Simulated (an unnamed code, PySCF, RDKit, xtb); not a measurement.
# Which structure has the formula C2H2N?, part 2 of 2

Given the formula C2H2N (odd number of electrons) and nothing else, which arrangement of the atoms is the most stable in the gas at 600 K, and what are its properties?

xtb, the unnamed code and PySCF; isolated molecules. Earlier steps stand in the parts before.

### 13 Frequencies after a tight-binding relaxation (GFN2-xTB)

Input file start.xyz:

```xyz
5
c767b
C     -1.656426     0.542426    -0.112145
C     -0.386353     0.943094    -0.496368
N      0.701638     1.286368    -0.825494
H     -1.806961    -0.431806     0.376602
H     -2.523019     1.195801    -0.293195
```

The run is started by

```console
$ xtb start.xyz --gfn 2 --ohess tight --uhf 1
```

The log of the run, shortened:

```text
* xtb version 6.7.1
[...]
          :  # basis functions                  14          :
[...]
          :  # electrons                        15          :
[...]
          :  Hamiltonian                  GFN2-xTB          :
[...]
          :  net charge                          0          :
          :  unpaired electrons                  1          :
[...]
   *** convergence criteria satisfied after 11 iterations ***
[...]
   *** GEOMETRY OPTIMIZATION CONVERGED AFTER 4 ITERATIONS ***
[...]
   *** convergence criteria satisfied after 3 iterations ***
[...]
         ::                     SUMMARY                     ::
         :::::::::::::::::::::::::::::::::::::::::::::::::::::
         :: total energy              -8.102622803145 Eh    ::
         :: gradient norm              0.000635645640 Eh/a0 ::
         :: HOMO-LUMO gap              4.576024766271 eV    ::
         ::.................................................::
         :: SCC energy                -8.272657538031 Eh    ::
         :: -> isotropic ES            0.008274523984 Eh    ::
         :: -> anisotropic ES          0.000762896240 Eh    ::
         :: -> anisotropic XC          0.020104319421 Eh    ::
         :: -> dispersion             -0.001475609425 Eh    ::
         :: repulsion energy           0.170034734886 Eh    ::
         :: add. restraining           0.000000000000 Eh    ::
         :: total charge              -0.000000000000 e     ::
         :::::::::::::::::::::::::::::::::::::::::::::::::::::
[...]
         8        1.0000           -0.3846332             -10.4664 (HOMO)
         9                         -0.2164674              -5.8904 (LUMO)
[...]
     #   Z          covCN         q      C6AA      α(0)
     1   6 C        2.834    -0.072    29.792     8.944
     2   6 C        1.891     0.121    28.132     8.566
     3   7 N        0.911    -0.221    25.812     7.348
     4   1 H        0.926     0.086     1.921     2.167
     5   1 H        0.926     0.086     1.921     2.167
[...]
          | TOTAL ENERGY               -8.102622803148 Eh   |
          | TOTAL ENTHALPY             -8.067662332807 Eh   |
          | TOTAL FREE ENERGY          -8.095262218813 Eh   |
          | GRADIENT NORM               0.000635511729 Eh/α |
[...]
```

### 14 Electronic excitations (TD-CAM-B3LYP/def2-SVPD)

Input file job.py:

```python
from pyscf import gto, dft, tdscf

system = gto.M(
    atom=[
    ('C', (-1.656426, 0.542426, -0.112145)),
    ('C', (-0.386353, 0.943094, -0.496368)),
    ('N', (0.701638, 1.286368, -0.825494)),
    ('H', (-1.806961, -0.431806, 0.376602)),
    ('H', (-2.523019, 1.195801, -0.293195)),
],
    basis='def2-svpd',
    verbose=3,
    max_memory=1860,
    spin=1,
)

ks = dft.UKS(system, xc='cam-b3lyp')
ks = ks.density_fit(auxbasis='def2-universal-jkfit')
ks.grids.level = 2
ks.max_cycle = 100
ks.kernel()
if not ks.converged:
    ks = ks.newton().run(ks.mo_coeff, ks.mo_occ)

etot = ks.e_tot
print('Final energy', etot)

td = ks.TDA()
td.nstates = 5
td.kernel()
td.analyze()
roots = td.e * 27.211386
osc = td.oscillator_strength()
print('state   eV      nm      f')
for i, (w, f) in enumerate(zip(roots, osc), 1):
    print('%3d %9.4f %8.1f %9.5f' % (i, w, 1239.842 / w, f))
```

The run is started by

```console
$ OMP_NUM_THREADS=1 python job.py
```

The log of the run:

```text
WARN: HOMO -0.214058238199871 >= LUMO -0.21405823819987

converged SCF energy = -131.928537764321  <S^2> = 0.77854193  2S+1 = 2.0283411
Final energy -131.92853776432085
Excitation energies (eV)
[3.76722197 4.72757663 5.09103431 5.68443941 6.12861228]

** Excitation energies and oscillator strengths **
state   eV      nm      f
  1    3.7672    329.1   0.00000
  2    4.7276    262.3   0.03194
  3    5.0910    243.5   0.00669
  4    5.6844    218.1   0.00000
  5    6.1286    202.3   0.00038
```

The roots found:

```csv
excited state,energy (eV),strength
1,3.767,0.0000
2,4.728,0.0319
3,5.091,0.0067
4,5.684,0.0000
5,6.129,0.0004
```

### 15 The cation at the same geometry (PBE0/def2-TZVPD)

Input file input.yaml:

```yaml
crystal:
  periodic: [false, false, false]
  atoms:
    - {symbol: C, position_ang: [-1.656426, 0.542426, -0.112145]}
    - {symbol: C, position_ang: [-0.386353, 0.943094, -0.496368]}
    - {symbol: N, position_ang: [0.701638, 1.286368, -0.825494]}
    - {symbol: H, position_ang: [-1.806961, -0.431806, 0.376602]}
    - {symbol: H, position_ang: [-2.523019, 1.195801, -0.293195]}
basis:
  gaussian: {orbitals: def2-TZVPD}
total_charge: 1
hamiltonian: {xc: pbe0}
```

The run is started by

```console
$ dft run input.yaml --threads 1 --pin off --max-ram 2610MiB --events-out events.jsonl --progress --plain --runs-dir runs
```

The log of the run:

```text
Warning: RAYON_NUM_THREADS=1 ignored (pool sized by the plan → 1); use --threads N
[... 2 set-up lines as earlier in the session ...]
  parameter a = 0.25
  parameter kappa = 0.804
  parameter beta = 0.06672455060314922
  exchange = (1 - a)*pbe_x(kappa = kappa, mu = beta*pi^2/3) + a*exact_x
  correlation = pbe_c(beta = beta)
629 factors; their error is unknown
mean field evaluation 1: about -3575.1006 eV, gradient 5.1e1 eV
mean field evaluation 2: about -3560.2131 eV, gradient 8.5e1 eV
mean field evaluation 4: about -3580.9336 eV, gradient 6.8e0 eV
mean field evaluation 8: about -3581.0371 eV, gradient 2.0e-1 eV
mean field evaluation 16: about -3581.0319 eV, gradient 3.2e-5 eV
mean field -3581.03186536 eV, -131.6004937414 hartree, gradient 3.2e-5 eV, S^2 0.000000; 0 other end points of the search recorded, 0 dependent functions left out
reference -3581.03188760 eV, -131.6004945587 hartree; 10, 10 occupied and 119, 119 virtual orbitals, 629 factors
Total energy: -3581.03188760 eV, -131.6004945587 hartree
```

Wall time 0.94 s (1 thread of Intel Xeon 6975P-C (Granite Rapids), shared host).

Difference from the parent: 10.37 eV. Only this spin of the product was run; a higher spin can lie lower.

### 16 The anion at the same geometry (PBE0/def2-TZVPD)

Input file input.yaml:

```yaml
crystal:
  periodic: [false, false, false]
  atoms:
    - {symbol: C, position_ang: [-1.656426, 0.542426, -0.112145]}
    - {symbol: C, position_ang: [-0.386353, 0.943094, -0.496368]}
    - {symbol: "N", position_ang: [0.701638, 1.286368, -0.825494]}
    - {symbol: H, position_ang: [-1.806961, -0.431806, 0.376602]}
    - {symbol: H, position_ang: [-2.523019, 1.195801, -0.293195]}
basis:
  gaussian: {orbitals: def2-TZVPD}
total_charge: -1
hamiltonian: {xc: {name: PBE0}}
scf: {lower_state_search: "off"}
```

The run is started by

```console
$ dft run input.yaml --threads 1 --pin off --max-ram 2610MiB --events-out events.jsonl --progress --plain --runs-dir runs
```

The log of the run, shortened:

```text
Warning: RAYON_NUM_THREADS=1 ignored (pool sized by the plan → 1); use --threads N
[... 2 set-up lines as earlier in the session ...]
[...]
629 factors; their error is unknown
[...]
mean field -3592.80869493 eV, -132.0332842454 hartree, gradient 1.6e-6 eV, S^2 0.000000; 0 other end points of the search recorded, 0 dependent functions left out
reference -3592.80872223 eV, -132.0332852488 hartree; 11, 11 occupied and 118, 118 virtual orbitals, 629 factors
Total energy: -3592.80872223 eV, -132.0332852488 hartree
Checks for a lower state left out: stability, starts, cluster_reference, orbital_swaps, neighbouring_geometries, increment
```

It took 0.6 s on 1 thread of Intel Xeon 6975P-C (Granite Rapids), shared host.

Parent less the species with the added electron: 1.41 eV.

### 17 The quartet at the same geometry (PBE0/def2-TZVPD)

Input file input.yaml:

```yaml
crystal:
  periodic: [false, false, false]
  atoms:
    - symbol: C
      position_ang: [-1.656426, 0.542426, -0.112145]
    - symbol: C
      position_ang: [-0.386353, 0.943094, -0.496368]
    - symbol: N
      position_ang: [0.701638, 1.286368, -0.825494]
    - symbol: H
      position_ang: [-1.806961, -0.431806, 0.376602]
    - symbol: H
      position_ang: [-2.523019, 1.195801, -0.293195]
basis:
  gaussian:
    orbitals: def2-TZVPD
magnetization:
  spin_polarized: true
  initial_magnetization: 3
hamiltonian:
  xc: {name: PBE0}
```

The run is started by

```console
$ dft run input.yaml --threads 1 --pin off --max-ram 2610MiB --events-out events.jsonl --progress --plain --runs-dir runs
```

The log of the run, shortened:

```text
Warning: RAYON_NUM_THREADS=1 ignored (pool sized by the plan → 1); use --threads N
[... 7 set-up lines as earlier in the session ...]
629 factors; their error is unknown
mean field evaluation 1: about -3582.3818 eV, gradient 2.5e1 eV
mean field evaluation 2: about -3582.9535 eV, gradient 2.2e1 eV
mean field evaluation 4: about -3585.4134 eV, gradient 2.5e0 eV
mean field evaluation 8: about -3585.4499 eV, gradient 2.8e-1 eV
mean field evaluation 16: about -3585.4502 eV, gradient 9.6e-5 eV
mean field -3585.45017180 eV, -131.7628635082 hartree, gradient 1.8e-5 eV, S^2 3.771488; 4 other end points of the search recorded, 0 dependent functions left out
reference -3585.45020046 eV, -131.7628645614 hartree; 12, 9 occupied and 117, 120 virtual orbitals, 629 factors
Total energy: -3585.45020046 eV, -131.7628645614 hartree
```

It took 2 s on 1 thread of Intel Xeon 6975P-C (Granite Rapids), shared host.

It lies 5.95 eV above the doublet.

### 18 Stability of the SCF solution (PBE0/def2-SVP)

Input file job.py:

```python
# [CH2]C#N
from pyscf import gto, dft

molecule = gto.Mole()
molecule.atom = '''
C   -1.656426   0.542426  -0.112145
C   -0.386353   0.943094  -0.496368
N    0.701638   1.286368  -0.825494
H   -1.806961  -0.431806   0.376602
H   -2.523019   1.195801  -0.293195
'''
molecule.max_memory = 1860
molecule.spin = 1
molecule.charge = 0
molecule.basis = 'def2-svp'
molecule.verbose = 3
molecule.build()

calc0 = dft.UKS(molecule, xc='pbe0')
calc0 = calc0.density_fit(auxbasis='def2-universal-jkfit')
calc0.grids.level = 3
calc0.max_cycle = 100
calc0.kernel()
if not calc0.converged:
    calc0 = calc0.newton().run(calc0.mo_coeff, calc0.mo_occ)

etot = calc0.e_tot
print('Final energy', etot)
mo_i, mo_e, stable_i, stable_e = calc0.stability(internal=True, external=True, return_status=True)
print('stable: internal', stable_i, 'external', stable_e)
```

The run is started by

```console
$ OMP_NUM_THREADS=1 python job.py
```

The log of the run:

```text
WARN: HOMO -0.225719702470235 >= LUMO -0.225719702470235

converged SCF energy = -131.833493244168  <S^2> = 0.77593259  2S+1 = 2.0257666
Final energy -131.8334932441683
<class 'pyscf.df.df_jk.DFUKS'> wavefunction is stable in the internal stability analysis
<class 'pyscf.df.df_jk.DFUKS'> wavefunction is stable in the real -> complex stability analysis
<class 'pyscf.df.df_jk.DFUKS'> wavefunction has an UHF/UKS -> GHF/GKS instability
stable: internal True external False
```

The stability test raises a flag; for an open shell a flag towards a general spinor solution can be the free rotation of the spin.

### 19 Results

This closing draws on all 2 parts.

```
                                                      quantity                                                                    value
                                        lowest structure found                                                   [CH2]C#N, doublet, C2v
                                                 next finalist                       [C]#[N+][CH2-], doublet, 23.8 kcal/mol higher in G
                     share at equilibrium, among the finalists                                                                  100.0 %
                                                        funnel  28 starts, 12 minima at GFN2-xTB, 4 screening runs, 3 relaxed, 3 ranked
harmonic wavenumbers, lowest and highest (PBE-D3(BJ)/def2-SVP)                                                        363 and 3207 cm⁻¹
                           rotational constants, same geometry                                               9.264, 0.3369, 0.3251 cm⁻¹
                               dipole moment (PBE0/def2-TZVPD)                                                                   3.54 D
          HOMO energy (highest over α and β) (PBE0/def2-TZVPD)                                                                 -7.80 eV
           LUMO energy (lowest over α and β) (PBE0/def2-TZVPD)                                                                 -3.50 eV
                    lowest excitation (TD-CAM-B3LYP/def2-SVPD)                                                      3.77 eV (f = 0.000)
                  strongest of the states computed, same level                                                      4.73 eV (f = 0.032)
            vertical ionisation energy (to the singlet cation)                                                                 10.37 eV
                                    vertical electron affinity                                                                  1.41 eV
                                 vertical quartet less doublet                                                                 +5.95 eV
```

**Reading.** The search ends on `[CH2]C#N`. The margin of 23.8 kcal/mol over the next finalist is beyond the usual error of the last level; it says nothing of structures that weren't ranked. GFN2-xTB, HF/STO-3G, r2SCAN-D4/def2-SVP, PBE-D3(BJ)/def2-SVP, HF/def2-TZVP and MP2/def2-TZVP already put its bonding pattern lowest among the structures in one piece. The stability test raises a flag; for an open shell a flag towards a general spinor solution can be the free rotation of the spin. Measured bands beside the harmonic value that lies nearest after scaling by 0.96 (printed unscaled): 664 cm⁻¹ (quoted in “Detection of circumstellar CH2CHCN, CH2CN, CH3CCH and H2CS”, 2007, arxiv:0712.1029), calculated 640 cm⁻¹. The calculated value lies -3.6 % away; anharmonicity is left out, and bands are matched by nearness alone, so a match can be wrong and a large miss can look smaller than it is. The search is not exhaustive (a finite list of starts, one conformer a finalist), so a lower isomer can't be ruled out.
